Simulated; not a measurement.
Results of LC-ωPBE (plane waves, PAW) for rock-salt TiN.

Settings: plane-wave cutoff 460 eV, 12×12×12 k mesh, Fermi–Dirac smearing 0.05 eV, no spin polarisation, scalar-relativistic PAW data made under PBE.

Pressure at four volumes; x = ln(V/9.094 Å³). One pressure is withheld.

| V (Å³/atom) | x | P (GPa) |
|---|---|---|
| 8.639 | -0.0513 | 21.03 |
| 9.094 | 0.0000 | 1.21 |
| 9.334 | 0.0260 | -7.39 |
| 9.548 | 0.0487 | ? |

**Question.** Pass a parabola P(x) through the three rows shown, estimate the bulk modulus and its pressure derivative near zero pressure, and predict the withheld pressure.

**Answer.** Slopes between the rows: (1.21 − (21.03))/(0.0000 − (-0.0513)) = -386.35 and (-7.39 − (1.21))/(0.0260 − (0.0000)) = -330.77 GPa. Their difference over the span 0.0773 is c = 55.58/0.0773 = 719.0 GPa, so P(x) = 21.03 + (-386.35)(x − (-0.0513)) + 719.0 (x − (-0.0513))(x − (0.0000)). At the middle row B = −dP/dx = −[-386.35 + 719.0 × 0.0513] = 349.5 GPa, and B′ = dB/dP = 2c/B = 4.1. At x = 0.0487 the parabola gives -14.10 GPa; the run gives -14.18 GPa. The Birch–Murnaghan fit to the energies at all volumes has B0 = 343 GPa and B′ = 4.1.

Measured, for comparison: bulk modulus 288 GPa (temperature not stated, not corrected to a static lattice; as tabulated in Krasnenko and Brik (2013), arXiv:1306.3139). Computed (rounded) less measured: bulk modulus +19 %.

Note: the run has no spin polarisation, so it can have missed a magnetic state.

The program is a quantum-chemistry and plane-wave code.
